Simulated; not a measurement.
A calculation on rhombohedral A7 Bi returned lattice constant a 4.399 Å, lattice parameter c 22.722 Å.

For reference: lattice constant a 4.533 Å (measured, low temperature, zero-point motion not removed, hexagonal setting; as tabulated in Arnaud et al. (2016), arXiv:1602.08959); lattice parameter c 11.796 Å (measured, low temperature, zero-point motion not removed, hexagonal setting; as tabulated in Arnaud et al. (2016), arXiv:1602.08959).

Question: Which level of theory produced these numbers?
(A) Hartree–Fock
(B) PBE-D4
(C) LDA
(D) r²SCAN

Answer: A, Hartree–Fock

The others give: r²SCAN 4.531 Å, 12.421 Å; PBE-D4 4.530 Å, 11.646 Å; LDA 4.492 Å, 11.501 Å.

Unless a cell is named, each level is at its own relaxed cell (Hartree–Fock 63.46, LDA 33.49, PBE-D4 34.49, r²SCAN 36.80 Å³/atom). Under Hartree–Fock the layers have come apart: the energy hardly changes with their spacing, so c is only where the relaxation stopped (about 0.02 GPa was left), not a sharp equilibrium value.

Caveats: LDA has no dispersion term either, though it tends to give short spacings of layers, chains or molecules (LDA); the cell comes from a level without a dispersion term, which matters for the spacing of layers, chains or molecules (r²SCAN, Hartree–Fock). The program's density-functional and Hartree–Fock values are scalar-relativistic unless marked +SOC, with PAW data made under PBE.
